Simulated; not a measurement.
**H₂S (triplet): correlated methods under varied settings at distance H1–H2 along a hydrogen transfer = 0.830 Å**

What do other methods and options give for H₂S (triplet) at this geometry, and how long do they take?

Program: an electronic-structure code, Gaussian basis. Level of theory: the settings change from run to run. These are calculated values, not measurements.

4 further runs of the same task are left out: 4 that didn't finish.

## Step 1: What is computed

The geometry derives from fragments relaxed apart (PBE0/def2-TZVP) and kept rigid, so it is no stationary point. A hydrogen atom is moved between rigid fragments.

3 atoms, charge 0, spin multiplicity 3.

Atoms are counted from 1 here; the program's logs count them from 0.

Bond lengths: H1–H2 0.830 Å.

As a file:

```
atom   x (Å)   y (Å)    z (Å)
  H1  0.0000  0.0000  -1.1843
  H2  0.0000  0.0000  -0.3543
  S3  0.0000  0.0000   1.5387
```

## Step 2: CCSD(T) on ROHF/cc-pVDZ

File in.yaml:

```yaml
crystal:
  periodic: [false, false, false]
  atoms:
    - {symbol: H, position_ang: [0.000000, 0.000000, -1.184333]}
    - {symbol: H, position_ang: [0.000000, 0.000000, -0.354333]}
    - {symbol: S, position_ang: [0.000000, 0.000000, 1.538667]}
basis:
  gaussian: {orbitals: cc-pVDZ}
magnetization: {spin_polarized: false, initial_magnetization: 2}
correlation: {method: ccsd_t, electrons: outside_noble_gas}
```

On the command line:

```bash
dft run in.yaml --threads 1 --pin off --events-out ev --progress --plain --max-ram 2393MiB
```

Output (excerpt; [...] marks lines left out):

```text
Functional definition: HF
  name "HF"
  cite "Fock, Z. Phys. 61, 126 (1930) doi:10.1007/BF01340294"
  parent pbe
[...]
280 factors; integrals over basis functions are off by at most 1.0e-3 eV
[...]
mean field -10846.36291786 eV, -398.5964853027 hartree, gradient 3.2e-6 eV, S^2 2.000000; 9 other end points of the search recorded, 0 dependent functions left out
[...]
determinant -10846.36291786 eV, -398.5964853027 hartree, with singles and doubles -10850.42395776 eV, -398.7457257660 hartree
determinant -10846.04044969 eV, -398.5846348160 hartree, with singles and doubles -10850.05937836 eV, -398.7323277205 hartree
determinant -10846.36291786 eV, -398.5964853027 hartree, with singles and doubles -10850.42394796 eV, -398.7457254060 hartree
determinant -10846.04044969 eV, -398.5846348160 hartree, with singles and doubles -10850.05935504 eV, -398.7323268635 hartree
5 core orbitals not correlated: weight in the atoms' cores, before any rotation towards them, 1.000 or more for the frozen orbitals, at most 0.000 for the correlated occupied ones
reference -10846.36291786 eV, -398.5964853027 hartree; 5, 3 occupied and 18, 20 virtual orbitals, 280 factors
second order -3.25128409 eV of doubles, -0.08634533 eV of singles
cycle   1  -4.06103197 eV  change   -1.9e-6 eV  update   1.2e-6
perturbative correction -0.05033071 eV, -0.0018496194 hartree
Total energy: -10850.47428054 eV, -398.7475750942 hartree
```

It took 2.3 s on 1 thread of AMD EPYC 7R43, shared host.

From the report: correlation -4.1114 eV; T1 0.018; largest double amplitude 0.05.

## Step 3: CASSCF(4,3)/6-31++G**

Edit in.yaml of step 2 so:

```diff
@@ -7,4 +7,5 @@
 basis:
-  gaussian: {orbitals: cc-pVDZ}
+  gaussian: {orbitals: "6-31++G**"}
 magnetization: {spin_polarized: false, initial_magnetization: 2}
-correlation: {method: ccsd_t, electrons: outside_noble_gas}
+correlation: {active_space: {window: {electrons: 4, orbitals: 3}, states: [{multiplicity: 3, weights: [0.5, 1]}]}}
+scf: {lower_state_search: light}
```

Launched as before.

Output (excerpt; [...] marks lines left out):

```text
Functional definition: HF
  name "HF"
  cite "Fock, Z. Phys. 61, 126 (1930) doi:10.1007/BF01340294"
  parent pbe
[...]
515 factors; integrals over basis functions are off by at most 1.9e-7 eV
[...]
mean field -10845.85276507 eV, -398.5777375334 hartree, gradient 2.3e-6 eV, S^2 2.000000; 9 other end points of the search recorded, 0 dependent functions left out
reference -10845.85276507 eV, -398.5777375334 hartree; 10, 8 occupied and 25, 27 virtual orbitals, 515 factors
state -10845.83604181 eV, -398.5771229650 hartree
state -10845.83604181 eV, -398.5771229649 hartree
an earlier search ended where averaged states of different weights were degenerate, so these states were given the mean of their weights and the orbitals were optimised with it
Total energy: -10845.83604181 eV, -398.5771229650 hartree
```

Run time: 1.5 s. Hardware: 1 thread of AMD EPYC 7R43, shared host.

From the report: 9 determinants; active occupations (of the averaged states) 1.50, 1.50, 1.00.

## Step 4: CCSDT(Q)/6-31G

File in.yaml:

```yaml
crystal:
  periodic: [false, false, false]
  atoms:
    - {symbol: H, position_ang: [0.000000, 0.000000, -1.184333]}
    - {symbol: H, position_ang: [0.000000, 0.000000, -0.354333]}
    - {symbol: S, position_ang: [0.000000, 0.000000, 1.538667]}
basis:
  gaussian: {orbitals: 6-31G}
magnetization: {spin_polarized: false, initial_magnetization: 2}
hamiltonian: {xc: {name: PBE0}}
correlation: {method: ccsdt_q, electrons: valence}
scf: {omitted_lower_state_checks: [cluster_reference]}
```

The command is unchanged.

Output:

```text
Functional definition: PBE0
  name "PBE0"
  cite "Adamo & Barone, J. Chem. Phys. 110, 6158 (1999) doi:10.1063/1.478522"
  cite "Perdew, Burke & Ernzerhof, Phys. Rev. Lett. 77, 3865 (1996) doi:10.1103/PhysRevLett.77.3865"
  parent pbe
  parameter a = 0.25
  parameter kappa = 0.804
  parameter beta = 0.06672455060314922
  exchange = (1 - a)*pbe_x(kappa = kappa, mu = beta*pi^2/3) + a*exact_x
  correlation = pbe_c(beta = beta)
these checks for a lower state are left out or cut short: cluster_reference
323 factors; integrals over basis functions are off by at most 6.3e-8 eV
mean field evaluation 1: about -10859.8686 eV, gradient 2.4e0 eV
mean field evaluation 2: about -10859.8660 eV, gradient 2.4e0 eV
mean field evaluation 4: about -10859.9195 eV, gradient 4.0e-1 eV
mean field evaluation 8: about -10859.9205 eV, gradient 4.4e-3 eV
mean field evaluation 16: about -10859.9186 eV, gradient 2.2e-1 eV
mean field -10859.92047596 eV, -399.0947163732 hartree, gradient 2.9e-6 eV, S^2 2.000000; 2 other end points of the search recorded, 0 dependent functions left out
5 core orbitals not correlated: weight in the atoms' cores, before any rotation towards them, 1.000 or more for the frozen orbitals, at most 0.000 for the correlated occupied ones
reference -10845.49684140 eV, -398.5646575798 hartree; 5, 3 occupied and 7, 9 virtual orbitals, 323 factors
second order -1.09757203 eV of doubles, -0.10978745 eV of singles
cycle   1  -1.46901978 eV  change   -2.6e-1 eV  update   4.0e-2
cycle   2  -1.59668257 eV  change   -1.3e-1 eV  update   1.5e-2
cycle   3  -1.60126727 eV  change   -4.6e-3 eV  update   3.2e-3
cycle   4  -1.60225240 eV  change   -9.9e-4 eV  update   1.4e-3
cycle   5  -1.60237596 eV  change   -1.2e-4 eV  update   6.5e-4
cycle   6  -1.60242008 eV  change   -4.4e-5 eV  update   2.0e-4
cycle   7  -1.60250215 eV  change   -8.2e-5 eV  update   7.8e-5
cycle   8  -1.60250598 eV  change   -3.8e-6 eV  update   3.3e-5
cycle   9  -1.60249347 eV  change    1.3e-5 eV  update   9.0e-6
cycle  10  -1.60249313 eV  change    3.4e-7 eV  update   3.2e-6
cycle  11  -1.60249295 eV  change    1.8e-7 eV  update   1.3e-6
cycle  12  -1.60249332 eV  change   -3.7e-7 eV  update   4.7e-7
perturbative correction 0.00006595 eV, 0.0000024236 hartree
Total energy: -10847.09926878 eV, -398.6235456996 hartree
Checks for a lower state left out: cluster_reference
```

Run time: 3.8 s. Hardware: 1 thread of AMD EPYC 7R43, shared host.

From the report: correlation -1.6024 eV; T1 0.021; largest double amplitude 0.06. The orbitals are Kohn-Sham ones, so correlation energy and T1 don't compare with those on Hartree-Fock orbitals.

## Step 5: CCSDT(Q)/STO-3G

File in.yaml:

```yaml
crystal:
  periodic: [false, false, false]
  atoms:
    - {symbol: H, position_ang: [0.000000, 0.000000, -1.184333]}
    - {symbol: H, position_ang: [0.000000, 0.000000, -0.354333]}
    - {symbol: S, position_ang: [0.000000, 0.000000, 1.538667]}
basis:
  gaussian: {orbitals: STO-3G}
magnetization: {spin_polarized: true, initial_magnetization: 2}
hamiltonian: {xc: {name: r2SCAN}}
correlation: {method: ccsdt_q, electrons: valence}
scf: {lower_state_search: off}
```

Same command.

Output (excerpt; [...] marks lines left out):

```text
Functional definition: r2SCAN
  name "r2SCAN"
  cite "Furness, Kaplan, Ning, Perdew & Sun, J. Phys. Chem. Lett. 11, 8208 (2020) doi:10.1021/acs.jpclett.0c02405"
  cite "Furness, Kaplan, Ning, Perdew & Sun, J. Phys. Chem. Lett. 11, 9248 (2020) doi:10.1021/acs.jpclett.0c03077"
  parent r2scan
[...]
157 factors; integrals over basis functions are off by at most 7.8e-8 eV
[...]
mean field -10743.19221847 eV, -394.8050320316 hartree, gradient 5.3e-7 eV, S^2 2.002315; 0 other end points of the search recorded, 0 dependent functions left out
5 core orbitals not correlated: weight in the atoms' cores, before any rotation towards them, 1.000 or more for the frozen orbitals, at most 0.000 for the correlated occupied ones
reference -10727.23784558 eV, -394.2187196420 hartree; 5, 3 occupied and 1, 3 virtual orbitals, 157 factors
second order -0.41726327 eV of doubles, -0.07189566 eV of singles
cycle   1  -0.66472306 eV  change   -1.7e-1 eV  update   3.6e-2
[...]
cycle   9  -0.76904140 eV  change   -5.7e-7 eV  update   4.6e-7
perturbative correction -0.00000000 eV, -0.0000000000 hartree
Total energy: -10728.00688698 eV, -394.2469813921 hartree
Checks for a lower state left out: stability, starts, cluster_reference, orbital_swaps, neighbouring_geometries, increment
```

It took 1.2 s on 1 thread of AMD EPYC 7R43, shared host.

From the report: ⟨S²⟩ of the determinant 2.002 (pure triplet: 2.00); correlation -0.7690 eV; T1 0.020; largest double amplitude 0.09. The orbitals are Kohn-Sham ones, so correlation energy and T1 don't compare with those on Hartree-Fock orbitals.

## Step 6: CASCI(8,5)/def2-SVP

File in.yaml:

```yaml
crystal:
  periodic: [false, false, false]
  atoms:
    - {symbol: H, position_ang: [0.000000, 0.000000, -1.184333]}
    - {symbol: H, position_ang: [0.000000, 0.000000, -0.354333]}
    - {symbol: S, position_ang: [0.000000, 0.000000, 1.538667]}
basis:
  gaussian: {orbitals: def2-SVP, fitting: {mean_field: def2-universal-jkfit}}
magnetization: {spin_polarized: false, initial_magnetization: 2}
correlation: {active_space: {window: {electrons: 8, orbitals: 5}, fixed_orbitals: true}}
scf: {lower_state_search: full}
```

Same command.

Output:

```text
Functional definition: HF
  name "HF"
  cite "Fock, Z. Phys. 61, 126 (1930) doi:10.1007/BF01340294"
  parent pbe
  exchange = exact_x
  correlation = 0
164 factors; integrals over basis functions are off by at most 3.1e-1 eV
mean field evaluation 1: about -10842.3129 eV, gradient 6.4e0 eV
mean field evaluation 2: about -10842.7545 eV, gradient 1.9e0 eV
mean field evaluation 4: about -10842.8191 eV, gradient 1.9e-1 eV
mean field evaluation 8: about -10842.8195 eV, gradient 2.9e-2 eV
mean field evaluation 16: about -10842.5429 eV, gradient 3.3e-1 eV
mean field evaluation 32: about -10842.5170 eV, gradient 4.3e-2 eV
mean field evaluation 64: about -10827.3886 eV, gradient 1.8e1 eV
mean field -10842.81946520 eV, -398.4662658191 hartree, gradient 9.1e-7 eV, S^2 2.000000; 13 other end points of the search recorded, 0 dependent functions left out
reference -10842.81946520 eV, -398.4662658191 hartree; 10, 8 occupied and 18, 20 virtual orbitals, 164 factors
state -10842.81946520 eV, -398.4662658191 hartree
Total energy: -10842.81946520 eV, -398.4662658191 hartree
```

Run time: 0.45 s. Hardware: 1 thread of AMD EPYC 7R43, shared host.

From the report: 6 determinants; active occupations 2.00, 2.00, 2.00, 1.00, 1.00. With so small a space the active step adds no correlation: the energy is the mean field's.

## Step 7: NEVPT2(2,4)/6-31G

File in.yaml:

```yaml
crystal:
  periodic: [false, false, false]
  atoms:
    - {symbol: H, position_ang: [0.000000, 0.000000, -1.184333]}
    - {symbol: H, position_ang: [0.000000, 0.000000, -0.354333]}
    - {symbol: S, position_ang: [0.000000, 0.000000, 1.538667]}
basis:
  gaussian: {orbitals: 6-31G, point_charges: [{charge: -1.00, position_ang: [3.397, -0.727, 0.236]}]}
magnetization: {spin_polarized: false, initial_magnetization: 2}
correlation: {method: sc_nevpt2, electrons: outside_noble_gas, active_space: {window: {electrons: 2, orbitals: 4}}}
scf: {lower_state_search: light}
output: {forces: true}
```

Launched as before.

Output (excerpt; [...] marks lines left out):

```text
Functional definition: HF
  name "HF"
  cite "Fock, Z. Phys. 61, 126 (1930) doi:10.1007/BF01340294"
  parent pbe
[...]
204 factors; integrals over basis functions are off by at most 8.8e-4 eV
[...]
mean field -10845.77911370 eV, -398.5750308953 hartree, gradient 6.2e-6 eV, S^2 2.000000; 9 other end points of the search recorded, 0 dependent functions left out
reference -10845.77911370 eV, -398.5750308953 hartree; 10, 8 occupied and 7, 9 virtual orbitals, 204 factors
state -10845.81193835 eV, -398.5762371790 hartree
state -10845.81193835 eV, -398.5762371790 hartree; corrected -10846.86537415 eV, -398.6149502308 hartree
[...]
Total energy: -10846.86537415 eV, -398.6149502308 hartree
Atom 0 at     0.000000     0.000000    -1.184333 Å, force     0.028624    -0.006126     2.177541 eV/Å
Atom 1 at     0.000000     0.000000    -0.354333 Å, force    -0.019616     0.004198    -3.450612 eV/Å
Atom 2 at     0.000000     0.000000     1.538667 Å, force     0.113606    -0.024313     1.238065 eV/Å
Dipole moment:     0.076661    -0.016406    -0.101654 e Å
```

Wall time 0.51 s (1 thread of AMD EPYC 7R43, shared host).

From the report: 16 determinants; active occupations 1.00, 1.00, 0.00, 0.00.

## Step 8: NEVPT4(SD)(4,8)/cc-pVDZ

File in.yaml:

```yaml
crystal:
  periodic: [false, false, false]
  atoms:
    - {symbol: H, position_ang: [0.000000, 0.000000, -1.184333]}
    - {symbol: H, position_ang: [0.000000, 0.000000, -0.354333]}
    - {symbol: S, position_ang: [0.000000, 0.000000, 1.538667]}
basis:
  gaussian: {orbitals: cc-pVDZ}
magnetization: {spin_polarized: false, initial_magnetization: 2}
correlation: {method: fic_nevpt4_sd, electrons: outside_noble_gas, active_space: {window: {electrons: 4, orbitals: 8}}}
scf: {lower_state_search: off}
```

Same command.

Output (excerpt; [...] marks lines left out):

```text
Functional definition: HF
  name "HF"
  cite "Fock, Z. Phys. 61, 126 (1930) doi:10.1007/BF01340294"
  parent pbe
[...]
280 factors; integrals over basis functions are off by at most 1.0e-3 eV
[...]
mean field -10846.36291786 eV, -398.5964853027 hartree, gradient 3.2e-6 eV, S^2 2.000000; 0 other end points of the search recorded, 0 dependent functions left out
reference -10846.36291786 eV, -398.5964853027 hartree; 10, 8 occupied and 18, 20 virtual orbitals, 280 factors
state -10847.59285911 eV, -398.6416848098 hartree
state -10847.59285911 eV, -398.6416848098 hartree; corrected -10850.40201752 eV, -398.7449194773 hartree
Total energy: -10850.40201752 eV, -398.7449194773 hartree
Checks for a lower state left out: stability, starts, cluster_reference, orbital_swaps, neighbouring_geometries, increment
```

It took 2.4 s on 1 thread of AMD EPYC 7R43, shared host; peak memory 0.28 GiB.

From the report: 784 determinants; active occupations 1.97, 1.00, 1.00, 0.01, 0.01, 0.01, 0.01, 0.01.

## Step 9: BCCD(T) on UHF/6-31++G**

File in.yaml:

```yaml
crystal:
  periodic: [false, false, false]
  atoms:
    - {symbol: H, position_ang: [0.000000, 0.000000, -1.184333]}
    - {symbol: H, position_ang: [0.000000, 0.000000, -0.354333]}
    - {symbol: S, position_ang: [0.000000, 0.000000, 1.538667]}
basis:
  gaussian: {orbitals: "6-31++G**"}
magnetization: {spin_polarized: true, initial_magnetization: 2}
correlation: {method: bccd_t, electrons: outside_noble_gas}
output: {forces: true}
```

Same command.

Output (excerpt; [...] marks lines left out):

```text
Functional definition: HF
  name "HF"
  cite "Fock, Z. Phys. 61, 126 (1930) doi:10.1007/BF01340294"
  parent pbe
[...]
305 factors; integrals over basis functions are off by at most 1.0e-3 eV
[...]
mean field -10845.99907920 eV, -398.5831144784 hartree, gradient 1.3e-6 eV, S^2 2.016958; 9 other end points of the search recorded, 0 dependent functions left out
determinant -10845.99907920 eV, -398.5831144784 hartree, with singles and doubles -10849.69027631 eV, -398.7187634700 hartree
determinant -10845.64733762 eV, -398.5701882137 hartree, with singles and doubles -10849.32202720 eV, -398.7052305651 hartree
determinant -10845.99907920 eV, -398.5831144784 hartree, with singles and doubles -10849.67821970 eV, -398.7183203979 hartree
determinant -10845.64733762 eV, -398.5701882137 hartree, with singles and doubles -10849.30929460 eV, -398.7047626505 hartree
5 core orbitals not correlated: weight in the atoms' cores, before any rotation towards them, 1.000 or more for the frozen orbitals, at most 0.000 for the correlated occupied ones
reference -10845.99907920 eV, -398.5831144784 hartree; 5, 3 occupied and 25, 27 virtual orbitals, 305 factors
second order -2.98418187 eV of doubles, -0.00000000 eV of singles
cycle   1  -3.67756198 eV  change    1.6e-3 eV  update   1.8e-3
[...]
cycle  10  -3.67685465 eV  change    1.0e-7 eV  update   1.4e-7
perturbative correction -0.05564845 eV, -0.0020450428 hartree
[...]
Total energy: -10849.73158230 eV, -398.7202814373 hartree
Atom 0 at     0.000000     0.000000    -1.184333 Å, force     0.000000    -0.000000     1.849511 eV/Å
Atom 1 at     0.000000     0.000000    -0.354333 Å, force    -0.000000    -0.000000    -2.827795 eV/Å
Atom 2 at     0.000000     0.000000     1.538667 Å, force    -0.000000    -0.000000     0.978283 eV/Å
Dipole moment:     0.000000     0.000000    -0.064403 e Å
```

Run time: 3.6 s. Hardware: 1 thread of AMD EPYC 7R43, shared host.

From the report: ⟨S²⟩ of the determinant 2.017 (pure triplet: 2.00); correlation -3.7325 eV; largest double amplitude 0.06.

## Step 10: The runs in one table

```
                                         level         correlated  functions  energy (eV)    time
                       CCSD(T) on ROHF/cc-pVDZ  outside noble gas         28  -10850.4743   2.3 s
CASSCF(4,3)/6-31++G** (mean of several states)                            35  -10845.8360   1.5 s
             CCSDT(Q)/6-31G (on PBE0 orbitals)            valence         17  -10847.0993   3.8 s
          CCSDT(Q)/STO-3G (on r2SCAN orbitals)            valence         11  -10728.0069   1.2 s
                           CASCI(8,5)/def2-SVP                            28  -10842.8195  0.45 s
     NEVPT2(2,4)/6-31G (beside a point charge)  outside noble gas         17  -10846.8654  0.51 s
                       NEVPT4(SD)(4,8)/cc-pVDZ  outside noble gas         28  -10850.4020   2.4 s
                      BCCD(T) on UHF/6-31++G**  outside noble gas         35  -10849.7316   3.6 s
```

## Step 11: What came out

```
quantity                                     value
    runs                                         8
quickest               CASCI(8,5)/def2-SVP, 0.45 s
 slowest  CCSDT(Q)/6-31G (on PBE0 orbitals), 3.8 s
```

In words: Total energies in different bases, with other cores or another treatment of relativity can't be set against each other. CCSDT(Q)/6-31G (on PBE0 orbitals) took 8 times as long as CASCI(8,5)/def2-SVP; the jobs differ in more than the method.
